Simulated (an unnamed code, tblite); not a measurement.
**MnBr2: spin states and exact exchange**

Is the sextet the ground state of MnBr2? Other spin states are computed and compared level by level.

Program: unnamed code, Gaussian basis. Level of theory: as each input shows. These are calculated values, not measurements.

Plan: doublet, relaxed (GFN1-xTB, GFN2-xTB, PBE0-D4/def2-TZVP, PBE-D4/def2-TZVP, r2SCAN-D4/def2-TZVP, revPBE-D4/def2-TZVP, BHLYP-D4/def2-TZVP, PBE-QIDH/def2-TZVP, BLYP-D4/def2-TZVP, HSE06-D4/def2-TZVP, PBE+5HF/def2-TZVP, PBE+10HF/def2-TZVP, PBE+15HF/def2-TZVP, PBE+35HF/def2-TZVP, PBE+50HF/def2-TZVP, HF/6-31G, B3LYP-D4/6-31G, MP2/def2-TZVP, RPA/def2-TZVP); quartet, relaxed (GFN1-xTB, GFN2-xTB, PBE0-D4/def2-TZVP, PBE-D4/def2-TZVP, r2SCAN-D4/def2-TZVP, revPBE-D4/def2-TZVP, BHLYP-D4/def2-TZVP, PBE-QIDH/def2-TZVP, BLYP-D4/def2-TZVP, HSE06-D4/def2-TZVP, PBE+5HF/def2-TZVP, PBE+10HF/def2-TZVP, PBE+15HF/def2-TZVP, PBE+35HF/def2-TZVP, PBE+50HF/def2-TZVP, HF/6-31G, B3LYP-D4/6-31G, CCSD(T)/def2-SVP, MP2/def2-TZVP, RPA/def2-TZVP); the sextet's energies come from earlier runs.

1 further run of the same task is left out (for a known fault of the program). Runs told in other sessions of the task aren't counted.

## Step 1: The relaxed structure

The sextet was relaxed beforehand with B3LYP-D4/def2-TZVP.

3 atoms, charge 0, spin multiplicity 6.

Atoms are counted from 1 here; the program's logs count them from 0.

Bond lengths: Mn1–Br2 2.338 Å, Mn1–Br3 2.338 Å. Angles: Br2–Mn1–Br3 179.9°.

Formally the metal is d5. No spin-orbit coupling is included.

## Step 2: Relaxing the doublet

in.yaml reads:

```yaml
crystal:
  periodic: [false, false, false]
  atoms:
    - {symbol: Mn, position_ang: [-0.001637, -0.000945, -0.000047]}
    - {symbol: Br, position_ang: [-0.044497, -0.036410, 2.337147]}
    - {symbol: Br, position_ang: [0.046135, 0.037355, -2.337100]}
basis:
  gaussian: {orbitals: def2-TZVP}
magnetization: {spin_polarized: true, initial_magnetization: 1}
hamiltonian: {xc: {name: B3LYP}, dispersion: d4}
scf: {lower_state_search: "off"}
output: {orbitals: {seedname: orbitals}}
relax: {f_tol: 0.02, max_steps: 100}
```

Command:

```
dft run in.yaml --threads 4 --pin off --events-out ev --progress --plain --max-ram 3916MiB
```

What it wrote (excerpt; [...] marks lines left out):

```text
Functional definition: B3LYP
  name "B3LYP"
  cite "Stephens, Devlin, Chabalowski & Frisch, J. Phys. Chem. 98, 11623 (1994) doi:10.1021/j100096a001"
  cite "Becke, Phys. Rev. A 38, 3098 (1988) doi:10.1103/PhysRevA.38.3098"
  cite "Lee, Yang & Parr, Phys. Rev. B 37, 785 (1988) doi:10.1103/PhysRevB.37.785"
  cite "Vosko, Wilk & Nusair, Can. J. Phys. 58, 1200 (1980) doi:10.1139/p80-159"
[...]
1127 factors; integrals over basis functions are off by at most 4.0e-4 eV
[...]
mean field -171416.83615138 eV, -6299.4525380585 hartree, gradient 3.1e-6 eV, S^2 2.695584; 0 other end points of the search recorded, 0 dependent functions left out
[...]
relax step   2: F+E_penalty+E_count = -171416.97749099 eV  Δ(F+E_penalty+E_count) = -1.097e-2 eV  max|allowed force component| = 7.973e-4 eV/Å  Δτ_max = 0.0303 Å  (36 SCF iters, accepted)
Total energy: -171416.97771818 eV, -6299.4577405424 hartree
Atom 0 at    -0.001312    -0.000758    -0.000038 Å, force     0.000797     0.000460     0.000023 eV/Å
Atom 1 at    -0.044071    -0.036025     2.306803 Å, force    -0.000401    -0.000232     0.000119 eV/Å
Atom 2 at     0.045384     0.036782    -2.306766 Å, force    -0.000396    -0.000228    -0.000141 eV/Å
Dipole moment:    -0.001260    -0.000727    -0.000036 e Å
Checks for a lower state left out: stability, starts, cluster_reference, orbital_swaps, neighbouring_geometries, increment
```

Wall time 24 s (4 threads of Arm Neoverse V2, shared host); peak memory 0.91 GiB.

Relaxation path:

| step | energy from step 1 (eV) | largest force component (eV/Å) |
| --- | --- | --- |
| 1 | 0.0000 | 0.3543 |
| 2 | -0.0110 | 0.0008 |

Distances of close pairs at the start and the end, largest changes first:

| bond | before (Å) | after (Å) | change (Å) |
| --- | --- | --- | --- |
| Mn1–Br2 | 2.338 | 2.308 | -0.030 |
| Mn1–Br3 | 2.338 | 2.308 | -0.030 |

## Step 3: Doublet, first pass, PBE0-D4/def2-SVP

start.molden holds the orbitals of an earlier run on this state, given as this run's starting guess.

in.yaml reads:

```yaml
crystal:
  periodic: [false, false, false]
  atoms:
    - {symbol: Mn, position_ang: [-0.001312, -0.000758, -0.000038]}
    - {symbol: Br, position_ang: [-0.044071, -0.036025, 2.306803]}
    - {symbol: Br, position_ang: [0.045384, 0.036782, -2.306766]}
basis:
  gaussian: {orbitals: def2-SVP, initial_orbitals: start.molden}
magnetization: {spin_polarized: true, initial_magnetization: 1}
hamiltonian: {xc: pbe0, dispersion: d4}
output: {orbitals: {seedname: orbitals}}
```

Same command.

What it wrote (excerpt; [...] marks lines left out):

```text
Functional definition: PBE0
  name "PBE0"
  cite "Adamo & Barone, J. Chem. Phys. 110, 6158 (1999) doi:10.1063/1.478522"
  cite "Perdew, Burke & Ernzerhof, Phys. Rev. Lett. 77, 3865 (1996) doi:10.1103/PhysRevLett.77.3865"
  parent pbe
[...]
959 factors; integrals over basis functions are off by at most 7.9e-4 eV
[...]
mean field -171371.04125554 eV, -6297.7696066774 hartree, gradient 5.8e-6 eV, S^2 2.722614; 12 other end points of the search recorded, 0 dependent functions left out
reference -171371.04129822 eV, -6297.7696082456 hartree; 48, 47 occupied and 47, 48 virtual orbitals, 959 factors
Total energy: -171371.11016602 eV, -6297.7721390906 hartree
```

Run time: 84 s. Hardware: 4 threads of Arm Neoverse V2, shared host; peak memory 0.62 GiB.

HOMO -7.97 eV, LUMO -3.54 eV (over both spins); ⟨S²⟩ 2.723 (pure: 0.75). Doubts: spin contamination.

## Step 4: Doublet, GFN1-xTB

Tight binding, by tblite at 300 K electronic temperature and without a spin-polarisation term:

```python
tblite.interface.Calculator('GFN1-xTB', numbers, positions, charge=0, uhf=1).singlepoint()
```

Energy -274.7847 eV.

## Step 5: Doublet, GFN2-xTB

Tight binding, by tblite at 300 K electronic temperature and without a spin-polarisation term:

```python
tblite.interface.Calculator('GFN2-xTB', numbers, positions, charge=0, uhf=1).singlepoint()
```

Energy -299.5966 eV.

## Step 6: Doublet, PBE0-D4/def2-TZVP

Changes to in.yaml since step 3:

```diff
@@ -7,5 +7,6 @@
 basis:
-  gaussian: {orbitals: def2-SVP, initial_orbitals: start.molden}
+  gaussian: {orbitals: def2-TZVP, initial_orbitals: start.molden}
 magnetization: {spin_polarized: true, initial_magnetization: 1}
 hamiltonian: {xc: pbe0, dispersion: d4}
+scf: {omitted_lower_state_checks: [starts]}
 output: {orbitals: {seedname: orbitals}}
```

Same command.

What it wrote (excerpt; [...] marks lines left out):

```text
Functional definition: PBE0
  name "PBE0"
  cite "Adamo & Barone, J. Chem. Phys. 110, 6158 (1999) doi:10.1063/1.478522"
  cite "Perdew, Burke & Ernzerhof, Phys. Rev. Lett. 77, 3865 (1996) doi:10.1103/PhysRevLett.77.3865"
  parent pbe
[...]
1072 factors; integrals over basis functions are off by at most 9.0e-4 eV
[...]
mean field -171392.42462014 eV, -6298.5554308323 hartree, gradient 2.6e-6 eV, S^2 2.710354; 0 other end points of the search recorded, 0 dependent functions left out
reference -171392.42464763 eV, -6298.5554318424 hartree; 48, 47 occupied and 93, 94 virtual orbitals, 1072 factors
Total energy: -171392.49351543 eV, -6298.5579626874 hartree
Checks for a lower state left out: starts
```

Run time: 24 s. Hardware: 4 threads of Arm Neoverse V2, shared host; peak memory 0.75 GiB.

From the report: HOMO -8.16 eV, LUMO -3.63 eV (over both spins); ⟨S²⟩ 2.710 (pure: 0.75). Doubts: spin contamination.

## Step 7: Doublet, PBE-D4/def2-TZVP

Changes to in.yaml since step 6:

```diff
@@ -9,3 +9,3 @@
 magnetization: {spin_polarized: true, initial_magnetization: 1}
-hamiltonian: {xc: pbe0, dispersion: d4}
+hamiltonian: {xc: pbe, dispersion: d4}
 scf: {omitted_lower_state_checks: [starts]}
```

The command is unchanged.

What it wrote (excerpt; [...] marks lines left out):

```text
Functional definition: PBE
  name "PBE"
  cite "Perdew, Burke & Ernzerhof, Phys. Rev. Lett. 77, 3865 (1996) doi:10.1103/PhysRevLett.77.3865"
  parent pbe
[...]
1194 factors; their error is unknown
[...]
mean field -171387.27135236 eV, -6298.3660517344 hartree, gradient 3.7e-6 eV, S^2 2.670602; 0 other end points of the search recorded, 0 dependent functions left out
reference -171387.27139107 eV, -6298.3660531569 hartree; 48, 47 occupied and 93, 94 virtual orbitals, 1194 factors
Total energy: -171387.35067023 eV, -6298.3689666123 hartree
Checks for a lower state left out: starts
```

It took 12 s on 4 threads of Arm Neoverse V2, shared host.

HOMO -6.05 eV, LUMO -5.07 eV (over both spins); ⟨S²⟩ 2.671 (pure: 0.75). Doubts: spin contamination.

## Step 8: Doublet, r2SCAN-D4/def2-TZVP

Changes to in.yaml since step 7:

```diff
@@ -9,3 +9,3 @@
 magnetization: {spin_polarized: true, initial_magnetization: 1}
-hamiltonian: {xc: pbe, dispersion: d4}
+hamiltonian: {xc: r2scan, dispersion: d4}
 scf: {omitted_lower_state_checks: [starts]}
```

The command is unchanged.

What it wrote (excerpt; [...] marks lines left out):

```text
Functional definition: r2SCAN
  name "r2SCAN"
  cite "Furness, Kaplan, Ning, Perdew & Sun, J. Phys. Chem. Lett. 11, 8208 (2020) doi:10.1021/acs.jpclett.0c02405"
  cite "Furness, Kaplan, Ning, Perdew & Sun, J. Phys. Chem. Lett. 11, 9248 (2020) doi:10.1021/acs.jpclett.0c03077"
  parent r2scan
[...]
1194 factors; their error is unknown
[...]
mean field -171413.50110504 eV, -6299.3299773662 hartree, gradient 2.0e-6 eV, S^2 2.702057; 0 other end points of the search recorded, 0 dependent functions left out
reference -171413.50111795 eV, -6299.3299778405 hartree; 48, 47 occupied and 93, 94 virtual orbitals, 1194 factors
Total energy: -171413.51779208 eV, -6299.3305906033 hartree
Checks for a lower state left out: starts
```

Wall time 38 s (4 threads of Arm Neoverse V2, shared host).

Report: HOMO -6.85 eV, LUMO -4.73 eV (over both spins); ⟨S²⟩ 2.702 (pure: 0.75). Doubts: spin contamination.

## Step 9: Doublet, revPBE-D4/def2-TZVP

Changes to in.yaml since step 8:

```diff
@@ -9,3 +9,3 @@
 magnetization: {spin_polarized: true, initial_magnetization: 1}
-hamiltonian: {xc: r2scan, dispersion: d4}
+hamiltonian: {xc: {name: revPBE}, dispersion: d4}
 scf: {omitted_lower_state_checks: [starts]}
```

Launched as before.

What it wrote (excerpt; [...] marks lines left out):

```text
Functional definition: revPBE
  name "revPBE"
  cite "Zhang & Yang, Phys. Rev. Lett. 80, 890 (1998) doi:10.1103/PhysRevLett.80.890"
  cite "Perdew, Burke & Ernzerhof, Phys. Rev. Lett. 77, 3865 (1996) doi:10.1103/PhysRevLett.77.3865"
[...]
1194 factors; their error is unknown
[...]
mean field -171399.90855986 eV, -6298.8304605441 hartree, gradient 5.3e-6 eV, S^2 2.675980; 0 other end points of the search recorded, 0 dependent functions left out
reference -171399.90860808 eV, -6298.8304623162 hartree; 48, 47 occupied and 93, 94 virtual orbitals, 1194 factors
Total energy: -171400.06391871 eV, -6298.8361698765 hartree
Checks for a lower state left out: starts
```

Run time: 12 s. Hardware: 4 threads of Arm Neoverse V2, shared host.

HOMO -6.01 eV, LUMO -4.97 eV (over both spins); ⟨S²⟩ 2.676 (pure: 0.75). Doubts: spin contamination.

## Step 10: Doublet, BHLYP-D4/def2-TZVP

Changes to in.yaml since step 9:

```diff
@@ -9,3 +9,3 @@
 magnetization: {spin_polarized: true, initial_magnetization: 1}
-hamiltonian: {xc: {name: revPBE}, dispersion: d4}
+hamiltonian: {xc: {name: BHLYP}, dispersion: d4}
 scf: {omitted_lower_state_checks: [starts]}
```

Launched as before.

What it wrote (excerpt; [...] marks lines left out):

```text
Functional definition: BHLYP
  name "BHLYP"
  cite "Becke, J. Chem. Phys. 98, 1372 (1993) doi:10.1063/1.464304"
  cite "Becke, Phys. Rev. A 38, 3098 (1988) doi:10.1103/PhysRevA.38.3098"
  cite "Lee, Yang & Parr, Phys. Rev. B 37, 785 (1988) doi:10.1103/PhysRevB.37.785"
[...]
1072 factors; integrals over basis functions are off by at most 9.0e-4 eV
[...]
mean field -171413.33082685 eV, -6299.3237197581 hartree, gradient 5.5e-6 eV, S^2 2.724132; 0 other end points of the search recorded, 0 dependent functions left out
reference -171413.33098044 eV, -6299.3237254023 hartree; 48, 47 occupied and 93, 94 virtual orbitals, 1072 factors
Total energy: -171413.47258982 eV, -6299.3289294511 hartree
Checks for a lower state left out: starts
```

Wall time 16 s (4 threads of Arm Neoverse V2, shared host); peak memory 0.75 GiB.

From the report: HOMO -9.43 eV, LUMO -2.48 eV (over both spins); ⟨S²⟩ 2.724 (pure: 0.75). Doubts: spin contamination.

## Step 11: Doublet, PBE-QIDH/def2-TZVP

Changes to in.yaml since step 10:

```diff
@@ -9,4 +9,3 @@
 magnetization: {spin_polarized: true, initial_magnetization: 1}
-hamiltonian: {xc: {name: BHLYP}, dispersion: d4}
+hamiltonian: {xc: {name: PBE-QIDH}}
 scf: {omitted_lower_state_checks: [starts]}
-output: {orbitals: {seedname: orbitals}}
```

Launched as before.

What it wrote (excerpt; [...] marks lines left out):

```text
Functional definition: PBE-QIDH
  name "PBE-QIDH"
  cite "Brémond, Sancho-García, Pérez-Jiménez & Adamo, J. Chem. Phys. 141, 031101 (2014) doi:10.1063/1.4890314"
  cite "Perdew, Burke & Ernzerhof, Phys. Rev. Lett. 77, 3865 (1996) doi:10.1103/PhysRevLett.77.3865"
[...]
1072 factors; integrals over basis functions are off by at most 9.0e-4 eV
[...]
mean field -171361.73167783 eV, -6297.4274860067 hartree, gradient 2.6e-10 eV, S^2 2.739143; 0 other end points of the search recorded, 0 dependent functions left out
23 core orbitals not correlated: weight in the atoms' cores, before any rotation towards them, 1.000 or more for the frozen orbitals, at most 0.000 for the correlated occupied ones
reference -171361.73168831 eV, -6297.4274863919 hartree; 25, 24 occupied and 93, 94 virtual orbitals, 1072 factors
second order -27.56422238 eV of doubles, -0.00000000 eV of singles
Total energy: -171370.91976244 eV, -6297.7651418881 hartree
Checks for a lower state left out: starts
```

Run time: 46 s. Hardware: 4 threads of Arm Neoverse V2, shared host; peak memory 0.78 GiB.

⟨S²⟩ 2.739 (pure: 0.75). Doubts: spin contamination.

## Step 12: Doublet, BLYP-D4/def2-TZVP

Changes to in.yaml since step 11:

```diff
@@ -9,3 +9,4 @@
 magnetization: {spin_polarized: true, initial_magnetization: 1}
-hamiltonian: {xc: {name: PBE-QIDH}}
+hamiltonian: {xc: {name: BLYP}, dispersion: d4}
 scf: {omitted_lower_state_checks: [starts]}
+output: {orbitals: {seedname: orbitals}}
```

Same command.

What it wrote (excerpt; [...] marks lines left out):

```text
Functional definition: BLYP
  name "BLYP"
  cite "Becke, Phys. Rev. A 38, 3098 (1988) doi:10.1103/PhysRevA.38.3098"
  cite "Lee, Yang & Parr, Phys. Rev. B 37, 785 (1988) doi:10.1103/PhysRevB.37.785"
[...]
1194 factors; their error is unknown
[...]
mean field -171417.61225964 eV, -6299.4810595111 hartree, gradient 8.2e-6 eV, S^2 2.656069; 0 other end points of the search recorded, 0 dependent functions left out
reference -171417.61256338 eV, -6299.4810706733 hartree; 48, 47 occupied and 93, 94 virtual orbitals, 1194 factors
Total energy: -171417.77390496 eV, -6299.4869998668 hartree
Checks for a lower state left out: starts
```

Wall time 12 s (4 threads of Arm Neoverse V2, shared host).

HOMO -5.94 eV, LUMO -4.92 eV (over both spins); ⟨S²⟩ 2.656 (pure: 0.75). Doubts: spin contamination.

## Step 13: Doublet, HSE06-D4/def2-TZVP

Changes to in.yaml since step 12:

```diff
@@ -9,3 +9,3 @@
 magnetization: {spin_polarized: true, initial_magnetization: 1}
-hamiltonian: {xc: {name: BLYP}, dispersion: d4}
+hamiltonian: {xc: hse06, dispersion: d4}
 scf: {omitted_lower_state_checks: [starts]}
```

The command is unchanged.

What it wrote (excerpt; [...] marks lines left out):

```text
Functional definition: HSE06
  name "HSE06"
  cite "Heyd, Scuseria & Ernzerhof, J. Chem. Phys. 118, 8207 (2003) doi:10.1063/1.1564060"
  cite "Krukau, Vydrov, Izmaylov & Scuseria, J. Chem. Phys. 125, 224106 (2006) doi:10.1063/1.2404663"
  cite "Heyd & Scuseria, J. Chem. Phys. 120, 7274 (2004) doi:10.1063/1.1668634"
  cite "Ernzerhof & Perdew, J. Chem. Phys. 109, 3313 (1998) doi:10.1063/1.476928"
[...]
1072 factors; integrals over basis functions are off by at most 9.0e-4 eV
61 factors; integrals over basis functions are off by at most 1.8e-6 eV
[...]
mean field -171392.47971156 eV, -6298.5574554046 hartree, gradient 4.0e-6 eV, S^2 2.709859; 0 other end points of the search recorded, 0 dependent functions left out
reference -171392.47974820 eV, -6298.5574567510 hartree; 48, 47 occupied and 93, 94 virtual orbitals, 1072 factors
Total energy: -171392.54667462 eV, -6298.5599162516 hartree
Checks for a lower state left out: starts
```

It took 24 s on 4 threads of Arm Neoverse V2, shared host; peak memory 0.78 GiB.

Report: HOMO -7.76 eV, LUMO -4.02 eV (over both spins); ⟨S²⟩ 2.710 (pure: 0.75). Doubts: spin contamination.

## Step 14: Doublet, PBE+5HF/def2-TZVP

Changes to in.yaml since step 13:

```diff
@@ -9,3 +9,3 @@
 magnetization: {spin_polarized: true, initial_magnetization: 1}
-hamiltonian: {xc: hse06, dispersion: d4}
+hamiltonian: {xc: {text: "exchange = 0.95*pbe_x + 0.05*exact_x\ncorrelation = pbe_c"}}
 scf: {omitted_lower_state_checks: [starts]}
```

The command is unchanged.

What it wrote (excerpt; [...] marks lines left out):

```text
Functional definition: unnamed
[...]
1072 factors; integrals over basis functions are off by at most 9.0e-4 eV
[...]
mean field -171388.24773095 eV, -6298.4019329856 hartree, gradient 3.7e-6 eV, S^2 2.680676; 0 other end points of the search recorded, 0 dependent functions left out
reference -171388.24776726 eV, -6298.4019343202 hartree; 48, 47 occupied and 93, 94 virtual orbitals, 1072 factors
Total energy: -171388.24776726 eV, -6298.4019343202 hartree
Checks for a lower state left out: starts
```

It took 22 s on 4 threads of Arm Neoverse V2, shared host; peak memory 0.75 GiB.

Report: HOMO -6.55 eV, LUMO -4.81 eV (over both spins); ⟨S²⟩ 2.681 (pure: 0.75). Doubts: spin contamination.

## Step 15: Doublet, PBE+10HF/def2-TZVP

Changes to in.yaml since step 14:

```diff
@@ -9,3 +9,3 @@
 magnetization: {spin_polarized: true, initial_magnetization: 1}
-hamiltonian: {xc: {text: "exchange = 0.95*pbe_x + 0.05*exact_x\ncorrelation = pbe_c"}}
+hamiltonian: {xc: {text: "exchange = 0.90*pbe_x + 0.10*exact_x\ncorrelation = pbe_c"}}
 scf: {omitted_lower_state_checks: [starts]}
```

Launched as before.

What it wrote (excerpt; [...] marks lines left out):

```text
Functional definition: unnamed
[...]
1072 factors; integrals over basis functions are off by at most 9.0e-4 eV
[...]
mean field -171389.25280046 eV, -6298.4388686089 hartree, gradient 4.9e-6 eV, S^2 2.689559; 0 other end points of the search recorded, 0 dependent functions left out
reference -171389.25283447 eV, -6298.4388698586 hartree; 48, 47 occupied and 93, 94 virtual orbitals, 1072 factors
Total energy: -171389.25283447 eV, -6298.4388698586 hartree
Checks for a lower state left out: starts
```

Run time: 23 s. Hardware: 4 threads of Arm Neoverse V2, shared host; peak memory 0.75 GiB.

Report: HOMO -7.02 eV, LUMO -4.53 eV (over both spins); ⟨S²⟩ 2.690 (pure: 0.75). Doubts: spin contamination.

## Step 16: Doublet, PBE+15HF/def2-TZVP

Changes to in.yaml since step 15:

```diff
@@ -9,3 +9,3 @@
 magnetization: {spin_polarized: true, initial_magnetization: 1}
-hamiltonian: {xc: {text: "exchange = 0.90*pbe_x + 0.10*exact_x\ncorrelation = pbe_c"}}
+hamiltonian: {xc: {text: "exchange = 0.85*pbe_x + 0.15*exact_x\ncorrelation = pbe_c"}}
 scf: {omitted_lower_state_checks: [starts]}
```

Launched as before.

What it wrote (excerpt; [...] marks lines left out):

```text
Functional definition: unnamed
[...]
1072 factors; integrals over basis functions are off by at most 9.0e-4 eV
[...]
mean field -171390.28507049 eV, -6298.4768038329 hartree, gradient 9.4e-6 eV, S^2 2.697398; 0 other end points of the search recorded, 0 dependent functions left out
reference -171390.28510229 eV, -6298.4768050015 hartree; 48, 47 occupied and 93, 94 virtual orbitals, 1072 factors
Total energy: -171390.28510229 eV, -6298.4768050015 hartree
Checks for a lower state left out: starts
```

Run time: 22 s. Hardware: 4 threads of Arm Neoverse V2, shared host; peak memory 0.75 GiB.

From the report: HOMO -7.44 eV, LUMO -4.23 eV (over both spins); ⟨S²⟩ 2.697 (pure: 0.75). Doubts: spin contamination.

## Step 17: Doublet, PBE+35HF/def2-TZVP

Changes to in.yaml since step 16:

```diff
@@ -9,3 +9,3 @@
 magnetization: {spin_polarized: true, initial_magnetization: 1}
-hamiltonian: {xc: {text: "exchange = 0.85*pbe_x + 0.15*exact_x\ncorrelation = pbe_c"}}
+hamiltonian: {xc: {text: "exchange = 0.65*pbe_x + 0.35*exact_x\ncorrelation = pbe_c"}}
 scf: {omitted_lower_state_checks: [starts]}
```

Same command.

What it wrote (excerpt; [...] marks lines left out):

```text
Functional definition: unnamed
[...]
1072 factors; integrals over basis functions are off by at most 9.0e-4 eV
[...]
mean field -171394.65256269 eV, -6298.6373062109 hartree, gradient 3.3e-6 eV, S^2 2.720196; 0 other end points of the search recorded, 0 dependent functions left out
reference -171394.65258607 eV, -6298.6373070701 hartree; 48, 47 occupied and 93, 94 virtual orbitals, 1072 factors
Total energy: -171394.65258607 eV, -6298.6373070701 hartree
Checks for a lower state left out: starts
```

It took 24 s on 4 threads of Arm Neoverse V2, shared host; peak memory 0.75 GiB.

From the report: HOMO -8.78 eV, LUMO -3.10 eV (over both spins); ⟨S²⟩ 2.720 (pure: 0.75). Doubts: spin contamination.

## Step 18: Doublet, PBE+50HF/def2-TZVP

Changes to in.yaml since step 17:

```diff
@@ -9,3 +9,3 @@
 magnetization: {spin_polarized: true, initial_magnetization: 1}
-hamiltonian: {xc: {text: "exchange = 0.65*pbe_x + 0.35*exact_x\ncorrelation = pbe_c"}}
+hamiltonian: {xc: {text: "exchange = 0.50*pbe_x + 0.50*exact_x\ncorrelation = pbe_c"}}
 scf: {omitted_lower_state_checks: [starts]}
```

Launched as before.

What it wrote (excerpt; [...] marks lines left out):

```text
Functional definition: unnamed
[...]
1072 factors; integrals over basis functions are off by at most 9.0e-4 eV
[...]
mean field -171398.13174294 eV, -6298.7651637265 hartree, gradient 3.9e-6 eV, S^2 2.730479; 0 other end points of the search recorded, 0 dependent functions left out
reference -171398.13176050 eV, -6298.7651643720 hartree; 48, 47 occupied and 93, 94 virtual orbitals, 1072 factors
Total energy: -171398.13176050 eV, -6298.7651643720 hartree
Checks for a lower state left out: starts
```

It took 25 s on 4 threads of Arm Neoverse V2, shared host; peak memory 0.75 GiB.

Report: HOMO -9.61 eV, LUMO -2.31 eV (over both spins); ⟨S²⟩ 2.730 (pure: 0.75). Doubts: spin contamination.

(Part 1 of 3 ends here.)
